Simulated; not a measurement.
**C2H4ClNO: trial inputs and their diagnosis**

4 inputs were typed for C2H4ClNO. Each is run as it stands; the log then has to tell whether the result can be used.

The runs use an electronic-structure code, Gaussian basis; the settings change from run to run.

**1. The molecule**

The structure was relaxed beforehand with PBE0-D4 in a triple-zeta def2 set.

SMILES `NC(=O)CCl`, 9 atoms, charge 0, spin multiplicity 1.

Atoms are counted from 1 here; the program's logs count them from 0.

Bond lengths: N1–C2 1.343 Å, N1–H6 1.005 Å, N1–H7 1.004 Å, C2–O3 1.212 Å, C2–C4 1.519 Å, C4–Cl5 1.781 Å, C4–H8 1.089 Å, C4–H9 1.088 Å. Angles: C2–N1–H6 118.4°, C2–N1–H7 121.2°, H6–N1–H7 120.4°, N1–C2–O3 124.7°, N1–C2–C4 117.6°, O3–C2–C4 117.7°, C2–C4–Cl5 116.6°, C2–C4–H8 107.9°, C2–C4–H9 107.9°, Cl5–C4–H8 107.8°, Cl5–C4–H9 107.8°, H8–C4–H9 108.7°.

**2. Input 1**

The input, in.yaml:

```yaml
crystal:
  periodic: [false, false, false]
  atoms:
    - {symbol: N, position_ang: [-0.053646, 1.318660, 0.803396]}
    - {symbol: C, position_ang: [0.407540, -0.062910, 0.418743]}
    - {symbol: O, position_ang: [1.154635, -0.553749, 1.267079]}
    - {symbol: C, position_ang: [0.063145, -0.696127, -0.726158]}
    - {symbol: Cl, position_ang: [-1.247754, 0.193564, -1.661675]}
    - {symbol: H, position_ang: [0.156221, 1.617797, 1.608395]}
    - {symbol: H, position_ang: [-0.715661, 1.665902, 0.010024]}
    - {symbol: H, position_ang: [-0.645623, -1.649760, -0.512377]}
    - {symbol: H, position_ang: [0.855634, -1.203774, -1.260801]}
basis:
  gaussian: {orbitals: aug-pcseg-2}
magnetization: {spin_polarized: true, initial_magnetization: 0}
hamiltonian: {xc: {name: PBE0-DH}}
accuracy: high
output: {forces: true}
```

Command:

```sh
> dft run in.yaml --threads 2 --pin off --events-out ev --progress --plain --max-ram 4352MiB
```

The program printed:

```text
Functional definition: PBE0-DH
  name "PBE0-DH"
  cite "Brémond & Adamo, J. Chem. Phys. 135, 024106 (2011) doi:10.1063/1.3604569"
  cite "Perdew, Burke & Ernzerhof, Phys. Rev. Lett. 77, 3865 (1996) doi:10.1103/PhysRevLett.77.3865"
  parameter a = 1/2
  parameter c = 1/8
  exchange = (1 - a)*pbe_x + a*exact_x
  correlation = (1 - c)*pbe_c + c*(mp2_os + mp2_ss)
Error: with its integrals the run needs 4.43 GiB of memory, and 4.25 GiB are given
refused for memory
```

Run time: 0.3 s. Hardware: 2 threads of Arm Neoverse V1, shared host.

**Diagnosis.** The run ended at the input check. The line that matters: «with its integrals the run needs 4.43 GiB of memory, and 4.25 GiB are given» The run needs more memory than it was given. It asks for 4.43 GiB, and 4.25 GiB are there. Fix: raise the memory limit. Its coordinates are also moved off the relaxed structure.

**3. Input 2**

The input, in.yaml:

```yaml
crystal:
  periodic: [false, false, false]
  atoms:
    - {symbol: N, position_ang: [-0.098821, 1.127375, 0.754327]}
    - {symbol: C, position_ang: [0.407616, -0.096011, 0.530692]}
    - {symbol: O, position_ang: [1.189715, -0.662695, 1.263125]}
    - {symbol: C, position_ang: [-0.032712, -0.821188, -0.729051]}
    - {symbol: Cl, position_ang: [-1.174003, 0.043571, -1.787537]}
    - {symbol: H, position_ang: [0.184834, 1.617629, 1.584214]}
    - {symbol: H, position_ang: [-0.744317, 1.548842, 0.110429]}
    - {symbol: H, position_ang: [-0.501237, -1.757057, -0.429797]}
    - {symbol: H, position_ang: [0.857324, -1.046765, -1.313599]}
basis:
  gaussian: {orbitals: cc-pVDZ}
magnetization: {spin_polarized: true, initial_magnetization: 8}
hamiltonian: {xc: {name: wB97X-V}}
scf: {lower_state_search: light}
output: {forces: true}
```

Launched as before.

The program printed, shortened:

```text
Functional definition: wB97X-V
  name "wB97X-V"
  cite "Mardirossian & Head-Gordon, Phys. Chem. Chem. Phys. 16, 9904 (2014) doi:10.1039/C3CP54374A"
  cite "Becke, J. Chem. Phys. 107, 8554 (1997) doi:10.1063/1.475007"
  cite "Vydrov & Van Voorhis, J. Chem. Phys. 133, 244103 (2010) doi:10.1063/1.3521275"
[...]
      + integral(e_c_pw_opposite_spin*poly(b97_u_opposite, cos0, cos1)) + vv10(b, c)
892 factors; integrals over basis functions are off by at most 1.1e-3 eV
252 factors; integrals over basis functions are off by at most 4.7e-6 eV
[...]
a density is far from that of the atoms, so the factors are made again for it
960 factors; integrals over basis functions are off by at most 9.6e-4 eV
252 factors; integrals over basis functions are off by at most 4.1e-6 eV
[...]
Total energy: -18165.18388768 eV, -667.5581950684 hartree
Atom 0 at    -0.098821     1.127375     0.754327 Å, force     0.942744     2.340981     3.359908 eV/Å
Atom 1 at     0.407616    -0.096011     0.530692 Å, force    -3.821291    -2.763383    -8.097213 eV/Å
Atom 2 at     1.189715    -0.662695     1.263125 Å, force     5.656029    -3.672882     5.655768 eV/Å
Atom 3 at    -0.032712    -0.821188    -0.729051 Å, force     3.338506     2.785004     7.393562 eV/Å
Atom 4 at    -1.174003     0.043571    -1.787537 Å, force    -4.245741     2.193699    -4.768203 eV/Å
Atom 5 at     0.184834     1.617629     1.584214 Å, force     0.841716     1.830721     2.768297 eV/Å
Atom 6 at    -0.744317     1.548842     0.110429 Å, force    -3.792901     2.964704    -3.381182 eV/Å
Atom 7 at    -0.501237    -1.757057    -0.429797 Å, force    -2.544988    -4.452487     0.544250 eV/Å
Atom 8 at     0.857324    -1.046765    -1.313599 Å, force     3.625926    -1.226357    -3.475186 eV/Å
Dipole moment:    -0.170717     0.194964    -0.109852 e Å
```

Wall time 66 s (2 threads of Arm Neoverse V1, shared host).

**Diagnosis.** The run converged, but a converged run isn't a right one. The spin is set far too high for this molecule. It asks for 8 unpaired electrons; the ground state has 0. Its energy belongs to an excited spin state, not the ground state. Cure: set initial_magnetization back to that of the ground state.

**4. Input 3**

The input, in.yaml:

```yaml
crystal:
  periodic: [false, false, false]
  atoms:
    - {symbol: N, position_ang: [-0.098821, 1.127375, 0.754327]}
    - {symbol: C, position_ang: [0.407616, -0.096011, 0.530692]}
    - {symbol: O, position_ang: [1.189715, -0.662695, 1.263125]}
    - {symbol: C, position_ang: [-0.032712, -0.821188, -0.729051]}
    - {symbol: Cl, position_ang: [-1.174003, 0.043571, -1.787537]}
    - {symbol: H, position_ang: [0.184834, 1.617629, 1.584214]}
    - {symbol: H, position_ang: [-0.744317, 1.548842, 0.110429]}
    - {symbol: H, position_ang: [-0.501237, -1.757057, -0.429797]}
    - {symbol: H, position_ang: [0.857324, -1.046765, -1.313599]}
basis:
  gaussian: {orbitals: def2-TZVP, fitting: {mean_field: cc-pVTZ-jkfit}, nuclear_model: gaussian}
total_charge: 4
magnetization: {spin_polarized: true, initial_magnetization: 0}
hamiltonian: {xc: {name: B97}}
output: {forces: true}
```

Same command.

The program printed, shortened:

```text
Functional definition: B97
  name "B97"
  cite "Becke, J. Chem. Phys. 107, 8554 (1997) doi:10.1063/1.475007"
[...]
      + integral(e_c_pw_opposite_spin*poly(b97_u_opposite, cos0, cos1, cos2))
557 factors; integrals over basis functions are off by at most 6.7e-1 eV
[...]
mean field -18118.15804853 eV, -665.8300273547 hartree, gradient 4.7e-5 eV, S^2 1.952115; 5 other end points of the search recorded, 0 dependent functions left out
[...]
reference -18118.15806764 eV, -665.8300280573 hartree; 22, 22 occupied and 163, 163 virtual orbitals, 557 factors
Total energy: -18118.15806764 eV, -665.8300280573 hartree
Atom 0 at    -0.098821     1.127375     0.754327 Å, force     0.602445     0.080921     0.979612 eV/Å
Atom 1 at     0.407616    -0.096011     0.530692 Å, force    -0.904425     0.704144    -0.800130 eV/Å
Atom 2 at     1.189715    -0.662695     1.263125 Å, force     1.985771    -1.126665     2.110608 eV/Å
Atom 3 at    -0.032712    -0.821188    -0.729051 Å, force    -1.316050     0.947697    -1.270512 eV/Å
Atom 4 at    -1.174003     0.043571    -1.787537 Å, force    -0.235888    -1.230535    -1.371759 eV/Å
Atom 5 at     0.184834     1.617629     1.584214 Å, force     0.495101     1.874869     2.283302 eV/Å
Atom 6 at    -0.744317     1.548842     0.110429 Å, force    -1.084795     1.600935    -0.342721 eV/Å
Atom 7 at    -0.501237    -1.757057    -0.429797 Å, force    -1.252752    -2.200216     0.173428 eV/Å
Atom 8 at     0.857324    -1.046765    -1.313599 Å, force     1.710594    -0.651150    -1.761827 eV/Å
Dipole moment:    -0.186163     0.344455     0.000580 e Å
```

Wall time 61 s (2 threads of Arm Neoverse V1, shared host); peak memory 0.7 GiB.

What is wrong: The run converged, but a converged run isn't a right one. The charge is far from anything that the molecule holds. It asks for charge +4; the species has 0. Its energy belongs to another ion. To mend it, type the charge that the molecule really has.

**5. Input 4**

The input, in.yaml:

```yaml
crystal:
  periodic: [false, false, false]
  atoms:
    - {symbol: N, position_ang: [-0.098821, 1.127375, 0.754327]}
    - {symbol: C, position_ang: [0.407616, -0.096011, 0.530692]}
    - {symbol: O, position_ang: [1.189715, -0.662695, 1.263125]}
    - {symbol: C, position_ang: [-0.032712, -0.821188, -0.729051]}
    - {symbol: Cl, position_ang: [-1.174003, 0.043571, -1.787537]}
    - {symbol: H, position_ang: [0.184834, 1.617629, 1.584214]}
    - {symbol: H, position_ang: [-0.744317, 1.548842, 0.110429]}
    - {symbol: H, position_ang: [-0.501237, -1.757057, -0.429797]}
    - {symbol: H, position_ang: [0.857324, -1.046765, -1.313599]}
basis:
  gaussian: {orbitals: def2-mTZVPP}
magnetization: {spin_polarized: true, initial_magnetization: 0}
hamiltonian: {xc: {name: HF}}
correlation: {method: mp2, frozen_orbitals: {N: 0}}
output: {forces: true}
```

The command is unchanged.

The program printed:

```text
Functional definition: HF
  name "HF"
  cite "Fock, Z. Phys. 61, 126 (1930) doi:10.1007/BF01340294"
  parent pbe
  exchange = exact_x
  correlation = 0
Error: "frozen_orbitals" has no count for C
```

It took 0.05 s on 2 threads of Arm Neoverse V1, shared host.

What is wrong: Refused before any calculation. Frozen orbitals are typed for one element alone, and the program wants a count for each. Fix: leave frozen_orbitals out, or give every element a count that its core really has.

**6. Summary**

```csv
input,level,ended,cause,time
1,PBE0-DH/aug-pcseg-2,refused,the run needs more memory than it was given,0.3 s
2,wB97X-V/cc-pVDZ,converged,the spin is set far too high for this molecule,66 s
3,B97/def2-TZVP,converged,the charge is far from anything that the molecule holds,61 s
4,MP2/def2-mTZVPP,refused,"frozen orbitals are typed for one element alone, and the program wants a count for each",0.05 s
```

2 refused, 2 converged. A refusal costs next to no computing time. The dangerous case is the input that converges on a wrong geometry, charge, spin, basis or grid: often only a look at the input shows it.
